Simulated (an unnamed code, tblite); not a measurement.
Ladder of methods for the band gap of zinc-blende AlSb

Reference value: 1.73 eV (measured, zero-point renormalisation of 35 meV (experimental, the table's column) added back here, indirect; inputs from Miglio et al. (2020), arXiv:2011.12765).

```tsv
level (code)	value (eV)	cell (Å³/atom)
GFN1-xTB (tblite)	0.00	26.01
LDA+SOC (unnamed code)	0.92 (indirect)	28.87
PBE+SOC (unnamed code)	?	28.87
PBEsol+SOC (unnamed code)	0.91 (indirect)	28.87
r²SCAN+SOC (unnamed code)	1.27 (indirect)	28.87
HSE06+SOC (unnamed code)	?	28.87
PBE0+SOC (unnamed code)	2.14 (indirect)	28.87
G0W0@PBE+SOC (unnamed code)	1.58	28.87
```

**Question.** What belongs in the gaps?

**Answer.** 
- PBE+SOC (unnamed code), value (eV): 1.00 (indirect)
- HSE06+SOC (unnamed code), value (eV): 1.52 (indirect)

Errors against the reference: GFN1-xTB -1.73 eV, LDA+SOC -0.81 eV, PBE+SOC -0.73 eV, PBEsol+SOC -0.82 eV, r²SCAN+SOC -0.46 eV, HSE06+SOC -0.21 eV, PBE0+SOC +0.41 eV, G0W0@PBE+SOC -0.15 eV.

Leaving aside GFN1-xTB (doubt noted below): Of the ranked levels G0W0@PBE+SOC (-0.15 eV) comes nearest. Once the reference is moved by up to 0.03 eV (a margin picked here for doubts on the reference and the settings) and values within 0.03 eV count as equal, the farthest can be PBEsol+SOC (-0.82 eV) or LDA+SOC (-0.81 eV). Within 0.5 eV: r²SCAN+SOC, HSE06+SOC, PBE0+SOC, G0W0@PBE+SOC.

Semilocal Kohn–Sham gaps run low as a rule, and all computed gaps are for a static lattice, while measured ones hold electron–phonon shifts unless said otherwise. Levels without +SOC have no spin–orbit coupling; where heavier elements are present it shifts gaps, mostly down, and can invert bands. A gap of zero means that the bands touch or overlap; how far they overlap is not shown.  GFN1-xTB: the method was fitted mainly to molecules. G0W0@PBE+SOC: spin–orbit coupling enters as the shift of the gap found with a semilocal functional. Values are at the measured cell; GFN1-xTB at the level's own relaxed cell. Cutoffs and k meshes differ between the levels. The unnamed code's density-functional and Hartree–Fock values are scalar-relativistic unless marked +SOC, with PAW data made under PBE.

Differences are worked out from the printed values.
